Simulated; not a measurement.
# SiP₂ (singlet): PBE, r2SCAN, PBE0, B3LYP, wB97M-V, B2PLYP, RPA-PBE over vertical spin and charge gaps, cc-pVTZ

Aim: run SiP₂ (singlet) with these functionals over vertical spin and charge gaps, and hold them against the top wave-function level at the same points.

Method: cc-pVTZ, all electrons in the functionals, frozen cores in the correlation of double hybrids and RPA; program: unnamed code, Gaussian basis.

The runs, in order: PBE, r2SCAN, PBE0, B3LYP, wB97M-V, B2PLYP, RPA-PBE, at charge 0, singlet; charge 1, doublet.

3 further runs of the same task are left out: 3 set aside as unsound or not needed.

## 1. The geometry

The geometry is a PBE0/def2-TZVP stationary point (not a proven minimum).

3 atoms, charge 0, spin multiplicity 1.

Atoms are counted from 1 here; the program's logs count them from 0.

Bond lengths: P1–Si2 2.037 Å, Si2–P3 2.037 Å. Angles: P1–Si2–P3 180.0°.

No dispersion term is added; wB97M-V holds VV10 nonlocal correlation. B3LYP takes the VWN-RPA correlation.

The geometry shown and the zero of energy belong to the point charge 0, singlet. The yardstick, UCCSD(T), and other wave-function levels (R restricted, U unrestricted, valence and pair active spaces) come from earlier runs.

## 2. PBE, charge 0, singlet

in.yaml

```yaml
crystal:
  periodic: [false, false, false]
  atoms:
    - {symbol: P, position_ang: [0.000000, 0.000000, 2.037300]}
    - {symbol: Si, position_ang: [0.000000, 0.000000, 0.000000]}
    - {symbol: P, position_ang: [0.000000, 0.000000, -2.037300]}
basis:
  gaussian: {orbitals: cc-pVTZ}
magnetization: {spin_polarized: true, initial_magnetization: 0}
hamiltonian: {xc: {name: PBE}}
output: {orbitals: {seedname: orbitals}}
```

Run with:

```
dft run in.yaml --threads 1 --pin off --events-out ev --progress --plain --max-ram 2560MiB --backend cpu
```

Output:

```text
Functional definition: PBE
  name "PBE"
  cite "Perdew, Burke & Ernzerhof, Phys. Rev. Lett. 77, 3865 (1996) doi:10.1103/PhysRevLett.77.3865"
  parent pbe
  parameter kappa = 0.804
  parameter beta = 0.06672455060314922
  exchange = pbe_x(kappa = kappa, mu = beta*pi^2/3)
  correlation = pbe_c(beta = beta)
805 factors; their error is unknown
mean field evaluation 1: about -26439.3736 eV, gradient 1.2e1 eV
mean field evaluation 2: about -26439.1123 eV, gradient 1.4e1 eV
mean field evaluation 4: about -26440.3956 eV, gradient 4.1e0 eV
mean field evaluation 8: about -26440.4168 eV, gradient 3.7e0 eV
mean field evaluation 16: about -26440.4736 eV, gradient 2.0e-5 eV
mean field evaluation 32: about -26441.0821 eV, gradient 2.0e-4 eV
mean field evaluation 64: about -26441.0820 eV, gradient 1.2e-3 eV
mean field evaluation 96: about -26439.7678 eV, gradient 2.7e-1 eV
mean field evaluation 128: about -26439.4342 eV, gradient 8.2e-1 eV
mean field evaluation 160: about -26438.9515 eV, gradient 1.4e1 eV
mean field -26441.08205061 eV, -971.6918429508 hartree, gradient 1.6e-5 eV, S^2 1.019896; 14 other end points of the search recorded, 0 dependent functions left out
reference -26441.08207905 eV, -971.6918439959 hartree; 22, 22 occupied and 80, 80 virtual orbitals, 805 factors
Total energy: -26441.08207905 eV, -971.6918439959 hartree
```

Run time: 20 s. Hardware: 1 thread of AMD EPYC 7R13, shared host; peak memory 0.25 GiB.

From the report: ⟨S²⟩ of the determinant 1.020 (pure singlet: 0.00). The determinant is far from a pure spin state, so its energy mixes those of several spin states (harmless only where they are near-degenerate, as at dissociation).

## 3. PBE, charge 1, doublet

Changes to in.yaml since step 2:

```diff
@@ -8,3 +8,4 @@
   gaussian: {orbitals: cc-pVTZ}
-magnetization: {spin_polarized: true, initial_magnetization: 0}
+total_charge: 1
+magnetization: {spin_polarized: true, initial_magnetization: 1}
 hamiltonian: {xc: {name: PBE}}
```

Run with:

```
dft run in.yaml --threads 2 --pin off --events-out ev --progress --plain --max-ram 15360MiB --backend cuda --devices 0, --max-vram 18GiB
```

Output, shortened:

```text
Functional definition: PBE
  name "PBE"
  cite "Perdew, Burke & Ernzerhof, Phys. Rev. Lett. 77, 3865 (1996) doi:10.1103/PhysRevLett.77.3865"
  parent pbe
[...]
805 factors; their error is unknown
[...]
mean field -26432.31887753 eV, -971.3698022799 hartree, gradient 4.9e-6 eV, S^2 1.149463; 15 other end points of the search recorded, 0 dependent functions left out
reference -26432.31890639 eV, -971.3698033405 hartree; 22, 21 occupied and 80, 81 virtual orbitals, 805 factors
Total energy: -26432.31890639 eV, -971.3698033405 hartree
```

Run time: 3.2 s. Hardware: 1 × H100 (card shared with other runs) with 2 threads of AMD EPYC 7R13, shared host; peak host memory 0.78 GiB.

From the report: ⟨S²⟩ of the determinant 1.149 (pure doublet: 0.75).

From charge 0, singlet: +202.1 kcal/mol.

## 4. r2SCAN, charge 0, singlet

in.yaml

```yaml
crystal:
  periodic: [false, false, false]
  atoms:
    - {symbol: P, position_ang: [0.000000, 0.000000, 2.037300]}
    - {symbol: Si, position_ang: [0.000000, 0.000000, 0.000000]}
    - {symbol: P, position_ang: [0.000000, 0.000000, -2.037300]}
basis:
  gaussian: {orbitals: cc-pVTZ}
magnetization: {spin_polarized: true, initial_magnetization: 0}
hamiltonian: {xc: {name: r2SCAN}}
output: {forces: true}
```

Run with:

```
dft run in.yaml --threads 1 --pin off --events-out ev --progress --plain --max-ram 2560MiB --backend cpu
```

Output, shortened:

```text
Functional definition: r2SCAN
  name "r2SCAN"
  cite "Furness, Kaplan, Ning, Perdew & Sun, J. Phys. Chem. Lett. 11, 8208 (2020) doi:10.1021/acs.jpclett.0c02405"
  cite "Furness, Kaplan, Ning, Perdew & Sun, J. Phys. Chem. Lett. 11, 9248 (2020) doi:10.1021/acs.jpclett.0c03077"
  parent r2scan
[...]
805 factors; their error is unknown
[...]
mean field -26451.36922210 eV, -972.0698895303 hartree, gradient 5.3e-6 eV, S^2 1.064530; 13 other end points of the search recorded, 0 dependent functions left out
[...]
reference -26451.36923184 eV, -972.0698898880 hartree; 22, 22 occupied and 80, 80 virtual orbitals, 805 factors
Total energy: -26451.36923184 eV, -972.0698898880 hartree
Atom 0 at     0.000000     0.000000     2.037300 Å, force     0.000000    -0.000000     0.368418 eV/Å
Atom 1 at     0.000000     0.000000     0.000000 Å, force    -0.000000     0.000000     0.000000 eV/Å
Atom 2 at     0.000000     0.000000    -2.037300 Å, force     0.000000    -0.000000    -0.368418 eV/Å
Dipole moment:    -0.000000    -0.000000    -0.000000 e Å
```

Wall time 47 s (1 thread of AMD EPYC 7R13, shared host); peak memory 0.29 GiB.

From the report: ⟨S²⟩ of the determinant 1.065 (pure singlet: 0.00). The determinant is far from a pure spin state, so its energy mixes those of several spin states (harmless only where they are near-degenerate, as at dissociation).

## 5. r2SCAN, charge 1, doublet

Changes to in.yaml since step 4:

```diff
@@ -8,3 +8,4 @@
   gaussian: {orbitals: cc-pVTZ}
-magnetization: {spin_polarized: true, initial_magnetization: 0}
+total_charge: 1
+magnetization: {spin_polarized: true, initial_magnetization: 1}
 hamiltonian: {xc: {name: r2SCAN}}
```

Run with:

```
dft run in.yaml --threads 2 --pin off --events-out ev --progress --plain --max-ram 15360MiB --backend cuda --devices 0, --max-vram 18GiB
```

Output, shortened:

```text
Functional definition: r2SCAN
  name "r2SCAN"
  cite "Furness, Kaplan, Ning, Perdew & Sun, J. Phys. Chem. Lett. 11, 8208 (2020) doi:10.1021/acs.jpclett.0c02405"
  cite "Furness, Kaplan, Ning, Perdew & Sun, J. Phys. Chem. Lett. 11, 9248 (2020) doi:10.1021/acs.jpclett.0c03077"
  parent r2scan
[...]
805 factors; their error is unknown
[...]
mean field -26442.51730607 eV, -971.7445876160 hartree, gradient 2.0e-5 eV, S^2 1.456480; 19 other end points of the search recorded, 0 dependent functions left out
[...]
reference -26442.51731659 eV, -971.7445880025 hartree; 22, 21 occupied and 80, 81 virtual orbitals, 805 factors
WARN: the results are in doubt because the forces break the atoms' symmetry
Total energy: -26442.51731659 eV, -971.7445880025 hartree
Atom 0 at     0.000000     0.000000     2.037300 Å, force     0.000000     0.000000     1.472761 eV/Å
Atom 1 at     0.000000     0.000000     0.000000 Å, force    -0.000000     0.000000    -0.383445 eV/Å
Atom 2 at     0.000000     0.000000    -2.037300 Å, force     0.000000    -0.000000    -1.089316 eV/Å
Dipole moment:    -0.000000    -0.000000     0.022831 e Å
In doubt: the forces break the atoms' symmetry
```

Run time: 5.5 s. Hardware: 1 × H100 (card shared with other runs) with 2 threads of AMD EPYC 7R13, shared host; peak host memory 0.81 GiB.

From the report: ⟨S²⟩ of the determinant 1.456 (pure doublet: 0.75). The determinant is far from a pure spin state, so its energy mixes those of several spin states (harmless only where they are near-degenerate, as at dissociation). The program marks this result as in doubt; its last lines say why.

From charge 0, singlet: +204.1 kcal/mol.

## 6. PBE0, charge 0, singlet

Changes to in.yaml since step 5:

```diff
@@ -8,5 +8,4 @@
   gaussian: {orbitals: cc-pVTZ}
-total_charge: 1
-magnetization: {spin_polarized: true, initial_magnetization: 1}
-hamiltonian: {xc: {name: r2SCAN}}
-output: {forces: true}
+magnetization: {spin_polarized: true, initial_magnetization: 0}
+hamiltonian: {xc: {name: PBE0}}
+output: {forces: true, orbitals: {seedname: orbitals}}
```

Run with:

```
dft run in.yaml --threads 1 --pin off --events-out ev --progress --plain --max-ram 2560MiB --backend cpu
```

Output, shortened:

```text
Functional definition: PBE0
  name "PBE0"
  cite "Adamo & Barone, J. Chem. Phys. 110, 6158 (1999) doi:10.1063/1.478522"
  cite "Perdew, Burke & Ernzerhof, Phys. Rev. Lett. 77, 3865 (1996) doi:10.1103/PhysRevLett.77.3865"
  parent pbe
[...]
852 factors; their error is unknown
[...]
mean field -26442.96703750 eV, -971.7611149415 hartree, gradient 2.1e-6 eV, S^2 1.074451; 7 other end points of the search recorded, 0 dependent functions left out
[...]
reference -26442.96705879 eV, -971.7611157237 hartree; 22, 22 occupied and 80, 80 virtual orbitals, 852 factors
Total energy: -26442.96705879 eV, -971.7611157237 hartree
Atom 0 at     0.000000     0.000000     2.037300 Å, force    -0.000000     0.000000     0.222446 eV/Å
Atom 1 at     0.000000     0.000000     0.000000 Å, force     0.000000    -0.000000    -0.000000 eV/Å
Atom 2 at     0.000000     0.000000    -2.037300 Å, force    -0.000000    -0.000000    -0.222446 eV/Å
Dipole moment:    -0.000000    -0.000000    -0.000000 e Å
```

Wall time 21 s (1 thread of AMD EPYC 7R13, shared host); peak memory 0.37 GiB.

From the report: ⟨S²⟩ of the determinant 1.074 (pure singlet: 0.00). The determinant is far from a pure spin state, so its energy mixes those of several spin states (harmless only where they are near-degenerate, as at dissociation).

The fields below are evaluated on a grid from the run's orbitals.

Frontier orbitals at PBE0/cc-pVTZ (alpha spin), with the share of their density that lies nearest to each atom:

| orbital | energy (eV) | lies on |
| --- | --- | --- |
| HOMO-1 | -7.38 | Si2 46 %; P1, P3 about 27 % each |
| HOMO | -7.13 | P1, P3 about 46 % each; Si2 7 % |
| LUMO | -4.55 | P1, P3 about 46 % each; Si2 8 % |

ELF in a plane through or near 3 of the atoms.

Ten even steps from ' ' (0.00) to '@' (0.92):
```
                                                        
            ................................            
        ..::------::::::::::::::::::::------::..        
      ..--++++++++====================++++++++--..      
      ::==**####**++==++++++++++++==++**####**==::      
    ::==**%%%%%%##****####****####****##%%%%%%**==::    
    --**%%@@@@@@%%####%%##++++##%%####%%@@@@@@%%**--    
  ..++##@@@@%%++--**%%%%++....++%%%%**--++@@@@@@##++..  
  ..**%%@@@@==::::::####::====::####::::::==@@@@%%**..  
  ..**%%@@@@::**%%::****--####--****::%%##::@@@@%%**..  
  ..**%%@@@@::##%%::****--####--****::%%##::@@@@%%**..  
  ..**%%@@@@==--==::####::++++::####::==--==@@@@%%**..  
  ..++##@@@@%%==--++%%%%++....++%%%%++--==%%@@@@##++..  
    --**%%@@@@@@######%%##++++##%%######@@@@@@%%**--    
    ::==**%%%%%%##****####****####****##%%%%%%**==::    
      ::==**####**++==++++++++++++==++**####**==::      
      ..--++++++++====================++++++++--..      
        ..::------::::::::::::::::::::------::..        
            ................................            
                                                        
```
The map spans 9.3 Å across and 5.2 Å up, centred on the molecule. Atoms in the plane (x, y in Å): P1 (2.0, 0.0), Si2 (0.0, 0.0), P3 (-2.0, 0.0).

On the surface of density 0.002 e/bohr³ the electrostatic potential runs from 0.14 V near P3 to 0.66 V near Si2.

The spin density lies nearest to P1, P3 about 45 % each (both signs); Si2 10 % (both signs).

## 7. PBE0, charge 1, doublet

Changes to in.yaml since step 6:

```diff
@@ -8,3 +8,4 @@
   gaussian: {orbitals: cc-pVTZ}
-magnetization: {spin_polarized: true, initial_magnetization: 0}
+total_charge: 1
+magnetization: {spin_polarized: true, initial_magnetization: 1}
 hamiltonian: {xc: {name: PBE0}}
```

Run with:

```
dft run in.yaml --threads 2 --pin off --events-out ev --progress --plain --max-ram 15360MiB --backend cuda --devices 0, --max-vram 18GiB
```

Output, shortened:

```text
Functional definition: PBE0
  name "PBE0"
  cite "Adamo & Barone, J. Chem. Phys. 110, 6158 (1999) doi:10.1063/1.478522"
  cite "Perdew, Burke & Ernzerhof, Phys. Rev. Lett. 77, 3865 (1996) doi:10.1103/PhysRevLett.77.3865"
  parent pbe
[...]
852 factors; their error is unknown
[...]
mean field -26434.20818406 eV, -971.4392330144 hartree, gradient 2.8e-5 eV, S^2 1.524733; 10 other end points of the search recorded, 0 dependent functions left out
[...]
reference -26434.20820604 eV, -971.4392338221 hartree; 22, 21 occupied and 80, 81 virtual orbitals, 852 factors
WARN: the results are in doubt because the forces break the atoms' symmetry
Total energy: -26434.20820604 eV, -971.4392338221 hartree
Atom 0 at     0.000000     0.000000     2.037300 Å, force     0.000000     0.000000     1.532112 eV/Å
Atom 1 at     0.000000     0.000000     0.000000 Å, force     0.000000    -0.000000    -0.685761 eV/Å
Atom 2 at     0.000000     0.000000    -2.037300 Å, force    -0.000000     0.000000    -0.846351 eV/Å
Dipole moment:    -0.000000    -0.000000     0.049624 e Å
In doubt: the forces break the atoms' symmetry
```

It took 4.4 s on 1 × H100 (card shared with other runs) with 2 threads of AMD EPYC 7R13, shared host; peak host memory 0.8 GiB.

From the report: ⟨S²⟩ of the determinant 1.525 (pure doublet: 0.75). The determinant is far from a pure spin state, so its energy mixes those of several spin states (harmless only where they are near-degenerate, as at dissociation). The program marks this result as in doubt; its last lines say why.

From charge 0, singlet: +202.0 kcal/mol.

## 8. B3LYP, charge 0, singlet

in.yaml

```yaml
crystal:
  periodic: [false, false, false]
  atoms:
    - {symbol: P, position_ang: [0.000000, 0.000000, 2.037300]}
    - {symbol: Si, position_ang: [0.000000, 0.000000, 0.000000]}
    - {symbol: P, position_ang: [0.000000, 0.000000, -2.037300]}
basis:
  gaussian: {orbitals: cc-pVTZ}
magnetization: {spin_polarized: true, initial_magnetization: 0}
hamiltonian: {xc: {name: B3LYP}}
```

Run with:

```
dft run in.yaml --threads 1 --pin off --events-out ev --progress --plain --max-ram 2560MiB --backend cpu
```

Output, shortened:

```text
Functional definition: B3LYP
  name "B3LYP"
  cite "Stephens, Devlin, Chabalowski & Frisch, J. Phys. Chem. 98, 11623 (1994) doi:10.1021/j100096a001"
  cite "Becke, Phys. Rev. A 38, 3098 (1988) doi:10.1103/PhysRevA.38.3098"
  cite "Lee, Yang & Parr, Phys. Rev. B 37, 785 (1988) doi:10.1103/PhysRevB.37.785"
  cite "Vosko, Wilk & Nusair, Can. J. Phys. 58, 1200 (1980) doi:10.1139/p80-159"
[...]
820 factors; their error is unknown
[...]
mean field -26454.76449305 eV, -972.1946634363 hartree, gradient 1.6e-5 eV, S^2 1.049830; 8 other end points of the search recorded, 0 dependent functions left out
reference -26454.76470097 eV, -972.1946710769 hartree; 22, 22 occupied and 80, 80 virtual orbitals, 820 factors
Total energy: -26454.76470097 eV, -972.1946710769 hartree
```

It took 16 s on 1 thread of AMD EPYC 7R13, shared host; peak memory 0.27 GiB.

From the report: ⟨S²⟩ of the determinant 1.050 (pure singlet: 0.00). The determinant is far from a pure spin state, so its energy mixes those of several spin states (harmless only where they are near-degenerate, as at dissociation).

## 9. B3LYP, charge 1, doublet

Changes to in.yaml since step 8:

```diff
@@ -8,3 +8,4 @@
   gaussian: {orbitals: cc-pVTZ}
-magnetization: {spin_polarized: true, initial_magnetization: 0}
+total_charge: 1
+magnetization: {spin_polarized: true, initial_magnetization: 1}
 hamiltonian: {xc: {name: B3LYP}}
```

Run with:

```
dft run in.yaml --threads 2 --pin off --events-out ev --progress --plain --max-ram 15360MiB --backend cuda --devices 0, --max-vram 18GiB
```

Output, shortened:

```text
Functional definition: B3LYP
  name "B3LYP"
  cite "Stephens, Devlin, Chabalowski & Frisch, J. Phys. Chem. 98, 11623 (1994) doi:10.1021/j100096a001"
  cite "Becke, Phys. Rev. A 38, 3098 (1988) doi:10.1103/PhysRevA.38.3098"
  cite "Lee, Yang & Parr, Phys. Rev. B 37, 785 (1988) doi:10.1103/PhysRevB.37.785"
  cite "Vosko, Wilk & Nusair, Can. J. Phys. 58, 1200 (1980) doi:10.1139/p80-159"
[...]
820 factors; their error is unknown
[...]
mean field -26446.01446700 eV, -971.8731059099 hartree, gradient 2.0e-5 eV, S^2 1.395279; 10 other end points of the search recorded, 0 dependent functions left out
reference -26446.01466445 eV, -971.8731131659 hartree; 22, 21 occupied and 80, 81 virtual orbitals, 820 factors
Total energy: -26446.01466445 eV, -971.8731131659 hartree
```

It took 2.5 s on 1 × H100 (card shared with other runs) with 2 threads of AMD EPYC 7R13, shared host; peak host memory 0.79 GiB.

From the report: ⟨S²⟩ of the determinant 1.395 (pure doublet: 0.75). The determinant is far from a pure spin state, so its energy mixes those of several spin states (harmless only where they are near-degenerate, as at dissociation).

From charge 0, singlet: +201.8 kcal/mol.

## 10. wB97M-V, charge 0, singlet

Changes to in.yaml since step 9:

```diff
@@ -8,4 +8,4 @@
   gaussian: {orbitals: cc-pVTZ}
-total_charge: 1
-magnetization: {spin_polarized: true, initial_magnetization: 1}
-hamiltonian: {xc: {name: B3LYP}}
+magnetization: {spin_polarized: true, initial_magnetization: 0}
+hamiltonian: {xc: {name: wB97M-V}}
+output: {forces: true, orbitals: {seedname: orbitals}}
```

Run with:

```
dft run in.yaml --threads 1 --pin off --events-out ev --progress --plain --max-ram 2560MiB --backend cpu
```

Output, shortened:

```text
Functional definition: wB97M-V
  name "wB97M-V"
  cite "Mardirossian & Head-Gordon, J. Chem. Phys. 144, 214110 (2016) doi:10.1063/1.4952647"
  cite "Becke, J. Chem. Phys. 107, 8554 (1997) doi:10.1063/1.475007"
  cite "Vydrov & Van Voorhis, J. Chem. Phys. 133, 244103 (2010) doi:10.1063/1.3521275"
  # Of w^i u^j: cxij and so on, Table III.
[...]
  gx(w, u) = 1 - cx + cx01*u + cx10*w
  gss(w, u) = css00 + css04*u^4 + css10*w + css20*w^2 + css43*w^4*u^3
  gos(w, u) = cos00 + cos10*w + (cos20 + cos21*u)*w^2 + (cos60 + cos61*u)*w^6
[...]
      + integral(e_c_pw_mod_opposite_spin*gos(b97_w_opposite, b97_u_opposite)) + vv10(b, c)
814 factors; their error is unknown
142 factors; integrals over basis functions are off by at most 1.3e-4 eV
[...]
mean field -26451.42424617 eV, -972.0719116276 hartree, gradient 1.3e-5 eV, S^2 1.039789; 8 other end points of the search recorded, 0 dependent functions left out
[...]
reference -26451.42427831 eV, -972.0719128086 hartree; 22, 22 occupied and 80, 80 virtual orbitals, 814 factors
Total energy: -26451.42427831 eV, -972.0719128086 hartree
Atom 0 at     0.000000     0.000000     2.037300 Å, force     0.000000    -0.000000     0.061075 eV/Å
Atom 1 at     0.000000     0.000000     0.000000 Å, force    -0.000000    -0.000000     0.000001 eV/Å
Atom 2 at     0.000000     0.000000    -2.037300 Å, force    -0.000000     0.000000    -0.061076 eV/Å
Dipole moment:    -0.000000    -0.000000    -0.000000 e Å
```

Run time: 54 s. Hardware: 1 thread of AMD EPYC 7R13, shared host; peak memory 0.5 GiB.

From the report: ⟨S²⟩ of the determinant 1.040 (pure singlet: 0.00). The determinant is far from a pure spin state, so its energy mixes those of several spin states (harmless only where they are near-degenerate, as at dissociation).

## 11. wB97M-V, charge 1, doublet

Changes to in.yaml since step 10:

```diff
@@ -8,3 +8,4 @@
   gaussian: {orbitals: cc-pVTZ}
-magnetization: {spin_polarized: true, initial_magnetization: 0}
+total_charge: 1
+magnetization: {spin_polarized: true, initial_magnetization: 1}
 hamiltonian: {xc: {name: wB97M-V}}
```

Run with:

```
dft run in.yaml --threads 2 --pin off --events-out ev --progress --plain --max-ram 15360MiB --backend cuda --devices 0, --max-vram 18GiB
```

Output, shortened:

```text
Functional definition: wB97M-V
  name "wB97M-V"
  cite "Mardirossian & Head-Gordon, J. Chem. Phys. 144, 214110 (2016) doi:10.1063/1.4952647"
  cite "Becke, J. Chem. Phys. 107, 8554 (1997) doi:10.1063/1.475007"
  cite "Vydrov & Van Voorhis, J. Chem. Phys. 133, 244103 (2010) doi:10.1063/1.3521275"
  # Of w^i u^j: cxij and so on, Table III.
[...]
  gx(w, u) = 1 - cx + cx01*u + cx10*w
  gss(w, u) = css00 + css04*u^4 + css10*w + css20*w^2 + css43*w^4*u^3
  gos(w, u) = cos00 + cos10*w + (cos20 + cos21*u)*w^2 + (cos60 + cos61*u)*w^6
[...]
      + integral(e_c_pw_mod_opposite_spin*gos(b97_w_opposite, b97_u_opposite)) + vv10(b, c)
814 factors; their error is unknown
142 factors; integrals over basis functions are off by at most 1.3e-4 eV
[...]
mean field -26442.86846695 eV, -971.7574925405 hartree, gradient 1.1e-5 eV, S^2 1.545267; 10 other end points of the search recorded, 0 dependent functions left out
[...]
reference -26442.86850114 eV, -971.7574937970 hartree; 22, 21 occupied and 80, 81 virtual orbitals, 814 factors
WARN: the results are in doubt because the forces break the atoms' symmetry
Total energy: -26442.86850114 eV, -971.7574937970 hartree
Atom 0 at     0.000000     0.000000     2.037300 Å, force     0.000000    -0.000000     0.263130 eV/Å
Atom 1 at     0.000000     0.000000     0.000000 Å, force     0.000000    -0.000000     1.375143 eV/Å
Atom 2 at     0.000000     0.000000    -2.037300 Å, force    -0.000000     0.000000    -1.638273 eV/Å
Dipole moment:    -0.000000    -0.000000    -0.121239 e Å
In doubt: the forces break the atoms' symmetry
```

Run time: 9 s. Hardware: 1 × H100 (card shared with other runs) with 2 threads of AMD EPYC 7R13, shared host; peak host memory 0.88 GiB.

From the report: ⟨S²⟩ of the determinant 1.545 (pure doublet: 0.75). The determinant is far from a pure spin state, so its energy mixes those of several spin states (harmless only where they are near-degenerate, as at dissociation). Mind the lines of doubt at the end of the log.

From charge 0, singlet: +197.3 kcal/mol.

(Continued in part 2 of 2.)
